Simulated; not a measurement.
**Where PBE misses the phonon frequency: 15 values for a set of cubic carbides**

PBE was set against 15 reference values (rock-salt NbC (L LA), rock-salt NbC (L LO), rock-salt NbC (L TA), rock-salt NbC (X LA), rock-salt NbC (X LO), rock-salt NbC (X TA), rock-salt NbC (X TO), 3C-SiC (L LA), 3C-SiC (L LO), 3C-SiC (L TA), 3C-SiC (L TO), 3C-SiC (X LA), 3C-SiC (X LO), 3C-SiC (X TA), 3C-SiC (X TO)), measured values at room or unstated temperature, uncorrected, so that the deviations hold thermal and zero-point effects besides the level's error. Its mean deviation is -5.4 % and its mean absolute deviation 5.4 % (median 3.0 %); 12 of 15 lie within 5 %, and the value is below the reference in 14 of 15 cases.

All rows, largest deviation first (by %; values in cm⁻¹; a dash: no usable value at that level):

| solid | reference | PBE | PBE deviation (%) | r²SCAN | LDA |
|---|---|---|---|---|---|
| rock-salt NbC (L TA) | 133† | 105 | -21 | – | 122 |
| rock-salt NbC (L LA) | 200† | 160 | -19.8 | – | 173 |
| rock-salt NbC (X TO) | 574† | 538 | -6.2 | – | 567 |
| rock-salt NbC (X TA) | 212† | 201 | -4.9 | – | 211 |
| rock-salt NbC (X LA) | 244† | 233 | -4.3 | – | 247 |
| 3C-SiC (X TA) | 373† | 360 | -3.4 | 378 | 365 |
| rock-salt NbC (X LO) | 594† | 576 | -3.0 | – | 603 |
| 3C-SiC (X LO) | 829 | 804 | -3.0 | 834 | 830 |
| 3C-SiC (L LO) | 838† | 813 | -2.9 | 844 | 840 |
| 3C-SiC (X LA) | 640† | 622 | -2.8 | 644 | 635 |
| 3C-SiC (L TA) | 266 | 259 | -2.8 | 272 | 260 |
| 3C-SiC (X TO) | 761† | 741 | -2.6 | 764 | 767 |
| 3C-SiC (L TO) | 766† | 748 | -2.4 | 770 | 772 |
| 3C-SiC (L LA) | 610 | 601 | -1.5 | 622 | 616 |
| rock-salt NbC (L LO) | 640† | 643 | +0.3 | – | 670 |

† marks references with one source in our tables, § those from which a value of another source on file, of any temperature and not printed here, differs by over 15 %; either can be at fault.

Differences are worked out from unrounded values.

Programs: an electronic-structure code.

The program's runs of these crystals have no spin polarisation.

Each level is taken at its own relaxed cell. The program's density-functional and Hartree–Fock values are scalar-relativistic unless marked +SOC, with PAW data made under PBE.

Of the class's solids with a reference value and a result at some level, none was set aside. Solids held back whole aren't counted. Layered and molecular crystals are counted apart.

References as tabulated in Wang et al. (1996), arXiv:mtrl-th/9510002; Savrasov (1996), arXiv:cond-mat/9604125.
